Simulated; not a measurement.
According to PBE+D3(BJ) in a plane-wave PAW code, WS₂ in the hexagonal phase (P6_3/mmc; W on 2c, S on 4f) relaxes to a = 3.154 Å, c = 12.135 Å. W has 6 nearest neighbours from 2.41 Å (trigonal prismatic); S has 3 nearest neighbours from 2.41 Å (trigonal pyramidal). Against the elements it lies at -0.88 eV/atom, with no fitted shifts.

It is gapped at this level: 0.88 eV (indirect). The valence maximum lies at Γ and the conduction minimum on the K–Γ line, 48 % of the way from K (6 equivalent valleys). Gap from PBE+D3(BJ) with spin–orbit coupling: 0.84 eV. The electron mass is 0.45, 0.52, 0.52 mₑ (principal values). The hole mass is 0.55, 0.55, 0.89 mₑ (principal values).

An equation-of-state fit gives a bulk modulus of 48.9 GPa.

Measured, for comparison: gap (eV) 1.35 [bulk 2H; room temperature; as given in Carlos M. O. Bastos, Rafael Besse, Juarez L. F. Da Silva et al., Physical Review Materials (2019), arXiv:1903.08112] against 0.88 (0.84 with spin–orbit coupling); a (Å) 3.153 [room temperature; 300 K; as given in arXiv:1605.07067] against 3.154; c (Å) 12.323 [room temperature; 300 K; as given in arXiv:1605.07067] against 12.135. The calculation is for a static lattice.

The cell was relaxed with PBE+D3(BJ) under the symmetry of its start. The run is not spin-polarised. The references are the lowest solids computed at this level, not always the standard phases. Spin–orbit coupling is left out wherever it is not named.

Potentials: the earlier of the program's two PAW sets.
